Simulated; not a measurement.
Skutterudite CoSb3 was calculated with LDA (plane waves, PAW).

Settings: plane-wave cutoff 520 eV, 6×6×6 k mesh, Fermi–Dirac smearing 0.01 eV, no spin polarisation, scalar-relativistic PAW data made under PBE.

Shape and atoms are relaxed at each volume.

The direct gap at Γ against volume; x = 100 ln(V/22.144 Å³). One gap is withheld.

| V (Å³/atom) | x | gap (eV) |
|---|---|---|
| 21.258 | -4.08 | ? |
| 21.701 | -2.02 | 0.350 |
| 22.144 | 0.00 | 0.287 |
| 22.587 | 1.98 | 0.227 |
| 23.030 | 3.92 | 0.170 |

Problem. Fit a straight line to the rows shown, give the volume deformation potential and predict the withheld gap.

Solution. Means of the 4 rows: x̄ = 0.970, ȳ = 0.2585 eV. Σ(x − x̄)(y − ȳ) = -0.5941 and Σ(x − x̄)² = 19.604, so the slope is -0.0303 eV per unit of x, and dE_g/d ln V = -3.0 eV. At x = -4.08: 0.2585 + (-0.0303) × (-4.08 − (0.970)) = 0.412 eV. The run gives 0.418 eV, 0.006 eV above the line, as the curve bends the same way over all rows.

Measured, for comparison: band gap 0.63 eV (temperature not stated, not corrected to a static lattice; as tabulated in Kim et al. (2020), doi:10.1038/s41597-020-00723-8). Published gaps of CoSb3 differ widely with the way of measuring, and some are far smaller, so this value is no firm test of the functional.

Spin–orbit coupling is not included; it can shift the gap somewhat.
